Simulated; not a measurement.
## Rock-salt TiN, bulk modulus

Reference value: 288 GPa (measured, temperature not stated, not corrected to a static lattice; as tabulated in Krasnenko and Brik (2013), arXiv:1306.3139).

```json
[
 {"level (code)": "LDA", "value (GPa)": "320", "cell (Å³/atom)": "9.08"},
 {"level (code)": "PBE", "value (GPa)": "[?]", "cell (Å³/atom)": "9.58"},
 {"level (code)": "r²SCAN", "value (GPa)": "295", "cell (Å³/atom)": "9.48"},
 {"level (code)": "r²SCAN0", "value (GPa)": "323", "cell (Å³/atom)": "9.28"},
 {"level (code)": "Hartree–Fock", "value (GPa)": "336", "cell (Å³/atom)": "9.48"}
]
```

Problem. What belongs in the gaps?

Solution. 
- PBE, value (GPa): 277

Differences against the reference: LDA +11.1 %, PBE -3.8 %, r²SCAN +2.4 %, r²SCAN0 +12.2 %, Hartree–Fock +16.7 %.

The reference's temperature isn't stated, so close values are not ranked against it.

The reference isn't brought to a static lattice, while the calculations are for one, so the differences are not the levels' errors alone. A static lattice is as a rule stiffer than a warm one, by over a tenth in soft solids. The crystal itself was run without spin with LDA, PBE, r²SCAN, r²SCAN0, Hartree–Fock; a magnetic state was not tried in these runs. r²SCAN0, Hartree–Fock: the run has no spin polarisation, so it can have missed a magnetic state. Each level is taken at its own relaxed cell. Cutoffs and k meshes differ between the levels. The program's density-functional and Hartree–Fock values are scalar-relativistic unless marked +SOC, with PAW data made under PBE.

Differences are worked out from the printed values.
